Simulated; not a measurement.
BaF₂ (fluorite, space group No. 225) is relaxed with the unnamed program at the LDA level (PAW). What lattice parameters of the conventional cell result?

a = 6.044 Å.

Is it a metal or does it have a gap at this level?

A gap of 6.76 eV, indirect.

Measured, for comparison: gap (eV) 10.50 [temperature not stated; as given in Andrés Aguado, Andrés Ayuela, José M. López et al., Journal of the Physical Society of Japan (1999), arXiv:cond-mat/9901145] against 6.76 (no spin–orbit coupling). The calculation is for a static lattice.

Space group Fm-3m (fluorite). Symmetry was held in the LDA relaxation. Scalar-relativistic: spin–orbit coupling is off unless named, which matters more the heavier the elements.

Potentials: the earlier of the program's two PAW sets. The files were generated under PBE; for other functionals the program regenerates the frozen cores, and for LDA and PBEsol the local potential too.
